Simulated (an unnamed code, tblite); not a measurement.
# The cluster WO2: spin states and exact exchange

Is the singlet the ground state of the cluster WO2? Other spin states are computed and compared level by level.

The runs use the unnamed code, Gaussian basis; as each input shows.

Levels to be run: triplet, relaxed (GFN1-xTB, GFN2-xTB, PBE0-D4/def2-TZVP, PBE-D4/def2-TZVP, r2SCAN-D4/def2-TZVP, CAM-B3LYP-D4/def2-TZVP, B97M-V/def2-TZVP, LDA/def2-TZVP, BLYP-D4/def2-TZVP, r2SCANh-D4/def2-TZVP, CCSD(T)/def2-TZVPP, MP2/def2-TZVP, RPA/def2-TZVP); quintet, relaxed (GFN1-xTB, GFN2-xTB, PBE0-D4/def2-TZVP, PBE-D4/def2-TZVP, r2SCAN-D4/def2-TZVP, CAM-B3LYP-D4/def2-TZVP, B97M-V/def2-TZVP, LDA/def2-TZVP, BLYP-D4/def2-TZVP, r2SCANh-D4/def2-TZVP, CCSD(T)/def2-TZVPP, MP2/def2-TZVP, RPA/def2-TZVP); broken-symmetry singlet, at the geometry of the singlet (PBE0-D4/def2-TZVP, PBE-D4/def2-TZVP, r2SCAN-D4/def2-TZVP); the singlet's energies come from earlier runs.

### 1 The relaxed structure

The geometry is that of the singlet, from an earlier relaxation (PBE-D4/def2-TZVP). At that level it is the lowest of the isomers that a small search found.

3 atoms, charge 0, spin multiplicity 1.

Atoms are counted from 1 here; the program's logs count them from 0.

Bond lengths: W1–O2 1.696 Å, W1–O3 1.696 Å. Angles: O2–W1–O3 103.7°.

W takes a core potential in the def2 sets. No spin-orbit coupling is included.

### 2 Relaxing the triplet

File in.yaml:

```yaml
crystal:
  periodic: [false, false, false]
  atoms:
    - {symbol: W, position_ang: [0.482370, 0.099010, -0.495134]}
    - {symbol: O, position_ang: [-0.941435, 0.981170, -0.228524]}
    - {symbol: O, position_ang: [0.459065, -1.080190, 0.723658]}
basis:
  gaussian: {orbitals: def2-TZVP}
magnetization: {spin_polarized: true, initial_magnetization: 2}
hamiltonian: {xc: pbe, dispersion: d4}
scf: {omitted_lower_state_checks: [starts]}
output: {orbitals: {seedname: orbitals}}
relax: {f_tol: 0.02, max_steps: 100}
```

Started as:

```console
$ dft run in.yaml --threads 4 --pin off --events-out ev --progress --plain --max-ram 3916MiB
```

Log, cut to the lines that bear on the results:

```text
Functional definition: PBE
  name "PBE"
  cite "Perdew, Burke & Ernzerhof, Phys. Rev. Lett. 77, 3865 (1996) doi:10.1103/PhysRevLett.77.3865"
  parent pbe
[...]
626 factors; their error is unknown
[...]
mean field -5919.12497152 eV, -217.5238305763 hartree, gradient 2.4e-5 eV, S^2 2.010986; 0 other end points of the search recorded, 0 dependent functions left out
[...]
reference -5919.12501164 eV, -217.5238320508 hartree; 16, 14 occupied and 86, 88 virtual orbitals, 626 factors
relax step   1: F+E_penalty+E_count = -5919.17938426 eV  Δ(F+E_penalty+E_count) = +0.000e0 eV  max|allowed force component| = 1.153e0 eV/Å  Δτ_max = 0.0000 Å  (33 SCF iters, accepted)
[...]
626 factors; their error is unknown
mean field -5919.24044048 eV, -217.5280739825 hartree, gradient 2.3e-5 eV, S^2 2.013133; 0 other end points of the search recorded, 0 dependent functions left out
[...]
reference -5919.24048119 eV, -217.5280754784 hartree; 16, 14 occupied and 86, 88 virtual orbitals, 626 factors
Total energy: -5919.29394799 eV, -217.5300403472 hartree
Atom 0 at     0.443281     0.090986    -0.455011 Å, force     0.009536     0.001957    -0.009789 eV/Å
Atom 1 at    -0.970994     1.057456    -0.281970 Å, force    -0.008182     0.004047     0.002573 eV/Å
Atom 2 at     0.527713    -1.148452     0.736981 Å, force    -0.001354    -0.006004     0.007216 eV/Å
Dipole moment:     0.541444     0.111139    -0.555771 e Å
Checks for a lower state left out: starts
```

It took 4.1 s on 4 threads of Arm Neoverse V1, shared host.

Step by step:

| step | energy from step 1 (eV) | largest force component (eV/Å) |
| --- | --- | --- |
| 1 | 0.0000 | 1.1533 |
| 2 | -0.1137 | 0.0938 |
| 3 | -0.1145 | 0.0098 |

Distances of close pairs at the start and the end, largest changes first:

| bond | before (Å) | after (Å) | change (Å) |
| --- | --- | --- | --- |
| W1–O3 | 1.696 | 1.722 | +0.026 |
| W1–O2 | 1.696 | 1.722 | +0.026 |

### 3 Triplet, GFN1-xTB

Tight binding, by tblite at 300 K electronic temperature and without a spin-polarisation term:

```python
tblite.interface.Calculator('GFN1-xTB', numbers, positions, charge=0, uhf=2).singlepoint()
```

Energy -315.8860 eV.

### 4 Triplet, GFN2-xTB

Tight binding, by tblite at 300 K electronic temperature and without a spin-polarisation term:

```python
tblite.interface.Calculator('GFN2-xTB', numbers, positions, charge=0, uhf=2).singlepoint()
```

Energy -283.0018 eV.

### 5 Triplet, PBE0-D4/def2-TZVP

start.molden holds the orbitals of an earlier run on this state, given as this run's starting guess.

File in.yaml:

```yaml
crystal:
  periodic: [false, false, false]
  atoms:
    - {symbol: W, position_ang: [0.443281, 0.090986, -0.455011]}
    - {symbol: O, position_ang: [-0.970994, 1.057456, -0.281970]}
    - {symbol: O, position_ang: [0.527713, -1.148452, 0.736981]}
basis:
  gaussian: {orbitals: def2-TZVP, initial_orbitals: start.molden}
magnetization: {spin_polarized: true, initial_magnetization: 2}
hamiltonian: {xc: pbe0, dispersion: d4}
output: {orbitals: {seedname: orbitals}}
```

The command is unchanged.

Log, cut to the lines that bear on the results:

```text
Functional definition: PBE0
  name "PBE0"
  cite "Adamo & Barone, J. Chem. Phys. 110, 6158 (1999) doi:10.1063/1.478522"
  cite "Perdew, Burke & Ernzerhof, Phys. Rev. Lett. 77, 3865 (1996) doi:10.1103/PhysRevLett.77.3865"
  parent pbe
[...]
702 factors; their error is unknown
[...]
mean field -5917.00500634 eV, -217.4459232928 hartree, gradient 1.7e-5 eV, S^2 2.017140; 2 other end points of the search recorded, 0 dependent functions left out
reference -5917.00503576 eV, -217.4459243740 hartree; 16, 14 occupied and 86, 88 virtual orbitals, 702 factors
Total energy: -5917.04966737 eV, -217.4475645553 hartree
```

Run time: 2.5 s. Hardware: 4 threads of Arm Neoverse V1, shared host.

HOMO -6.52 eV, LUMO -3.57 eV (over both spins); ⟨S²⟩ 2.017 (pure: 2.00).

### 6 Triplet, PBE-D4/def2-TZVP

Changes to in.yaml since step 5:

```diff
@@ -9,3 +9,4 @@
 magnetization: {spin_polarized: true, initial_magnetization: 2}
-hamiltonian: {xc: pbe0, dispersion: d4}
+hamiltonian: {xc: pbe, dispersion: d4}
+scf: {omitted_lower_state_checks: [starts]}
 output: {orbitals: {seedname: orbitals}}
```

Launched as before.

Log, cut to the lines that bear on the results:

```text
Functional definition: PBE
  name "PBE"
  cite "Perdew, Burke & Ernzerhof, Phys. Rev. Lett. 77, 3865 (1996) doi:10.1103/PhysRevLett.77.3865"
  parent pbe
[...]
626 factors; their error is unknown
[...]
mean field -5919.24044047 eV, -217.5280739821 hartree, gradient 6.4e-6 eV, S^2 2.013133; 0 other end points of the search recorded, 0 dependent functions left out
reference -5919.24048118 eV, -217.5280754780 hartree; 16, 14 occupied and 86, 88 virtual orbitals, 626 factors
Total energy: -5919.29394799 eV, -217.5300403470 hartree
Checks for a lower state left out: starts
```

Wall time 1 s (4 threads of Arm Neoverse V1, shared host).

HOMO -5.09 eV, LUMO -4.40 eV (over both spins); ⟨S²⟩ 2.013 (pure: 2.00).

### 7 Triplet, r2SCAN-D4/def2-TZVP

Changes to in.yaml since step 6:

```diff
@@ -9,3 +9,3 @@
 magnetization: {spin_polarized: true, initial_magnetization: 2}
-hamiltonian: {xc: pbe, dispersion: d4}
+hamiltonian: {xc: r2scan, dispersion: d4}
 scf: {omitted_lower_state_checks: [starts]}
```

Launched as before.

Log, cut to the lines that bear on the results:

```text
Functional definition: r2SCAN
  name "r2SCAN"
  cite "Furness, Kaplan, Ning, Perdew & Sun, J. Phys. Chem. Lett. 11, 8208 (2020) doi:10.1021/acs.jpclett.0c02405"
  cite "Furness, Kaplan, Ning, Perdew & Sun, J. Phys. Chem. Lett. 11, 9248 (2020) doi:10.1021/acs.jpclett.0c03077"
  parent r2scan
[...]
626 factors; their error is unknown
[...]
mean field -5921.10404725 eV, -217.5965602681 hartree, gradient 1.9e-5 eV, S^2 2.019450; 0 other end points of the search recorded, 0 dependent functions left out
reference -5921.10406210 eV, -217.5965608137 hartree; 16, 14 occupied and 86, 88 virtual orbitals, 626 factors
Total energy: -5921.11485356 eV, -217.5969573926 hartree
Checks for a lower state left out: starts
```

Run time: 2.7 s. Hardware: 4 threads of Arm Neoverse V1, shared host.

HOMO -5.51 eV, LUMO -4.22 eV (over both spins); ⟨S²⟩ 2.019 (pure: 2.00).

### 8 Triplet, CAM-B3LYP-D4/def2-TZVP

Changes to in.yaml since step 7:

```diff
@@ -9,3 +9,3 @@
 magnetization: {spin_polarized: true, initial_magnetization: 2}
-hamiltonian: {xc: r2scan, dispersion: d4}
+hamiltonian: {xc: {name: CAM-B3LYP}, dispersion: d4}
 scf: {omitted_lower_state_checks: [starts]}
```

Launched as before.

Log, cut to the lines that bear on the results:

```text
Functional definition: CAM-B3LYP
  name "CAM-B3LYP"
  cite "Yanai, Tew & Handy, Chem. Phys. Lett. 393, 51 (2004) doi:10.1016/j.cplett.2004.06.011"
  cite "Iikura, Tsuneda, Yanai & Hirao, J. Chem. Phys. 115, 3540 (2001) doi:10.1063/1.1383587"
  cite "Becke, Phys. Rev. A 38, 3098 (1988) doi:10.1103/PhysRevA.38.3098"
  cite "Lee, Yang & Parr, Phys. Rev. B 37, 785 (1988) doi:10.1103/PhysRevB.37.785"
[...]
682 factors; their error is unknown
140 factors; integrals over basis functions are off by at most 2.6e-5 eV
[...]
mean field -5918.84178677 eV, -217.5134237286 hartree, gradient 1.5e-5 eV, S^2 2.008812; 0 other end points of the search recorded, 0 dependent functions left out
reference -5918.84188225 eV, -217.5134272375 hartree; 16, 14 occupied and 86, 88 virtual orbitals, 682 factors
Total energy: -5918.88797104 eV, -217.5151209695 hartree
Checks for a lower state left out: starts
```

Wall time 2.9 s (4 threads of Arm Neoverse V1, shared host).

From the report: HOMO -7.94 eV, LUMO -2.99 eV (over both spins); ⟨S²⟩ 2.009 (pure: 2.00).

### 9 Triplet, B97M-V/def2-TZVP

Changes to in.yaml since step 8:

```diff
@@ -9,3 +9,3 @@
 magnetization: {spin_polarized: true, initial_magnetization: 2}
-hamiltonian: {xc: {name: CAM-B3LYP}, dispersion: d4}
+hamiltonian: {xc: {name: B97M-V}}
 scf: {omitted_lower_state_checks: [starts]}
```

Launched as before.

Log, cut to the lines that bear on the results:

```text
Functional definition: B97M-V
  name "B97M-V"
  cite "Mardirossian & Head-Gordon, J. Chem. Phys. 142, 074111 (2015) doi:10.1063/1.4907719"
  cite "Becke, J. Chem. Phys. 107, 8554 (1997) doi:10.1063/1.475007"
  cite "Vydrov & Van Voorhis, J. Chem. Phys. 133, 244103 (2010) doi:10.1063/1.3521275"
  # Of w^i u^j: cxij and so on, Table III.
[...]
  gx(w, u) = cx00 + cx01*u + cx02*u^2 + (cx10 + cx11*u)*w
[...]
      + integral(e_c_pw_mod_opposite_spin*gos(b97_w_opposite, b97_u_opposite)) + vv10(b, c)
[...]
626 factors; their error is unknown
[...]
mean field -5920.39609395 eV, -217.5705434640 hartree, gradient 1.8e-5 eV, S^2 2.020878; 0 other end points of the search recorded, 0 dependent functions left out
reference -5920.39615376 eV, -217.5705456621 hartree; 16, 14 occupied and 86, 88 virtual orbitals, 626 factors
Total energy: -5920.39615376 eV, -217.5705456621 hartree
Checks for a lower state left out: starts
```

Run time: 4.3 s. Hardware: 4 threads of Arm Neoverse V1, shared host.

HOMO -5.46 eV, LUMO -4.38 eV (over both spins); ⟨S²⟩ 2.021 (pure: 2.00).

### 10 Triplet, LDA/def2-TZVP

Changes to in.yaml since step 9:

```diff
@@ -9,3 +9,3 @@
 magnetization: {spin_polarized: true, initial_magnetization: 2}
-hamiltonian: {xc: {name: B97M-V}}
+hamiltonian: {xc: lda}
 scf: {omitted_lower_state_checks: [starts]}
```

The command is unchanged.

Log, cut to the lines that bear on the results:

```text
Functional definition: SPW92
  name "SPW92"
  cite "Dirac, Proc. Camb. Phil. Soc. 26, 376 (1930) doi:10.1017/S0305004100016108"
  cite "Slater, Phys. Rev. 81, 385 (1951) doi:10.1103/PhysRev.81.385"
  cite "Perdew & Wang, Phys. Rev. B 45, 13244 (1992) doi:10.1103/PhysRevB.45.13244"
[...]
626 factors; their error is unknown
[...]
mean field -5890.10513325 eV, -216.4573711901 hartree, gradient 1.9e-5 eV, S^2 2.010982; 0 other end points of the search recorded, 0 dependent functions left out
reference -5890.10516753 eV, -216.4573724501 hartree; 16, 14 occupied and 86, 88 virtual orbitals, 626 factors
Total energy: -5890.10516753 eV, -216.4573724501 hartree
Checks for a lower state left out: starts
```

It took 0.55 s on 4 threads of Arm Neoverse V1, shared host.

HOMO -5.14 eV, LUMO -4.90 eV (over both spins); ⟨S²⟩ 2.011 (pure: 2.00).

### 11 Triplet, BLYP-D4/def2-TZVP

Changes to in.yaml since step 10:

```diff
@@ -9,3 +9,3 @@
 magnetization: {spin_polarized: true, initial_magnetization: 2}
-hamiltonian: {xc: lda}
+hamiltonian: {xc: {name: BLYP}, dispersion: d4}
 scf: {omitted_lower_state_checks: [starts]}
```

Same command.

Log, cut to the lines that bear on the results:

```text
Functional definition: BLYP
  name "BLYP"
  cite "Becke, Phys. Rev. A 38, 3098 (1988) doi:10.1103/PhysRevA.38.3098"
  cite "Lee, Yang & Parr, Phys. Rev. B 37, 785 (1988) doi:10.1103/PhysRevB.37.785"
[...]
626 factors; their error is unknown
[...]
mean field -5921.68269220 eV, -217.6178250776 hartree, gradient 2.0e-5 eV, S^2 2.007169; 0 other end points of the search recorded, 0 dependent functions left out
reference -5921.68295933 eV, -217.6178348947 hartree; 16, 14 occupied and 86, 88 virtual orbitals, 626 factors
Total energy: -5921.79983163 eV, -217.6221298724 hartree
Checks for a lower state left out: starts
```

Wall time 1.2 s (4 threads of Arm Neoverse V1, shared host).

Report: HOMO -4.95 eV, LUMO -4.57 eV (over both spins); ⟨S²⟩ 2.007 (pure: 2.00).

### 12 Triplet, r2SCANh-D4/def2-TZVP

Changes to in.yaml since step 11:

```diff
@@ -9,3 +9,3 @@
 magnetization: {spin_polarized: true, initial_magnetization: 2}
-hamiltonian: {xc: {name: BLYP}, dispersion: d4}
+hamiltonian: {xc: {name: r2SCANh}, dispersion: d4}
 scf: {omitted_lower_state_checks: [starts]}
```

Same command.

Log, cut to the lines that bear on the results:

```text
Functional definition: r2SCANh
  name "r2SCANh"
  cite "Bursch, Neugebauer, Ehlert & Grimme, J. Chem. Phys. 156, 134105 (2022) doi:10.1063/5.0086040"
  cite "Furness, Kaplan, Ning, Perdew & Sun, J. Phys. Chem. Lett. 11, 8208 (2020) doi:10.1021/acs.jpclett.0c02405"
  cite "Furness, Kaplan, Ning, Perdew & Sun, J. Phys. Chem. Lett. 11, 9248 (2020) doi:10.1021/acs.jpclett.0c03077"
  parent r2scan
[...]
626 factors; their error is unknown
[...]
mean field -5919.94418041 eV, -217.5539359479 hartree, gradient 1.7e-5 eV, S^2 2.020449; 0 other end points of the search recorded, 0 dependent functions left out
reference -5919.94419383 eV, -217.5539364409 hartree; 16, 14 occupied and 86, 88 virtual orbitals, 626 factors
Total energy: -5919.95610435 eV, -217.5543741447 hartree
Checks for a lower state left out: starts
```

It took 2.7 s on 4 threads of Arm Neoverse V1, shared host.

HOMO -6.03 eV, LUMO -3.95 eV (over both spins); ⟨S²⟩ 2.020 (pure: 2.00).

### 13 Triplet, CCSD(T)/def2-TZVPP

File in.yaml:

```yaml
crystal:
  periodic: [false, false, false]
  atoms:
    - {symbol: W, position_ang: [0.443281, 0.090986, -0.455011]}
    - {symbol: O, position_ang: [-0.970994, 1.057456, -0.281970]}
    - {symbol: O, position_ang: [0.527713, -1.148452, 0.736981]}
basis:
  gaussian: {orbitals: def2-TZVPP, initial_orbitals: start.molden}
magnetization: {spin_polarized: true, initial_magnetization: 2}
correlation: {method: ccsd_t}
scf: {omitted_lower_state_checks: [starts, cluster_reference]}
output: {orbitals: {seedname: orbitals}}
```

Same command.

Log, cut to the lines that bear on the results:

```text
Functional definition: HF
  name "HF"
  cite "Fock, Z. Phys. 61, 126 (1930) doi:10.1007/BF01340294"
  parent pbe
[...]
793 factors; integrals over basis functions are off by at most 4.8e-4 eV
[...]
mean field -5882.69821007 eV, -216.1851717840 hartree, gradient 2.7e-6 eV, S^2 2.097613; 0 other end points of the search recorded, 0 dependent functions left out
[...]
reference -5882.69821007 eV, -216.1851717840 hartree; 14, 12 occupied and 102, 104 virtual orbitals, 793 factors
second order -25.19047296 eV of doubles, -0.00000000 eV of singles
cycle   1  -21.91924362 eV  change     3.3e0 eV  update   2.8e-1
[...]
cycle  16  -23.72145581 eV  change   -2.0e-6 eV  update   7.0e-6
perturbative correction -1.48329349 eV, -0.0545100304 hartree
Total energy: -5907.90295937 eV, -217.1114292365 hartree
Checks for a lower state left out: starts, cluster_reference
```

It took 15 s on 4 threads of Arm Neoverse V1, shared host; peak memory 1 GiB.

Report: Hartree-Fock HOMO -9.99 eV, LUMO -0.89 eV (over both spins); ⟨S²⟩ 2.098 (pure: 2.00); T1 0.033.

(Part 1 of 3 ends here.)
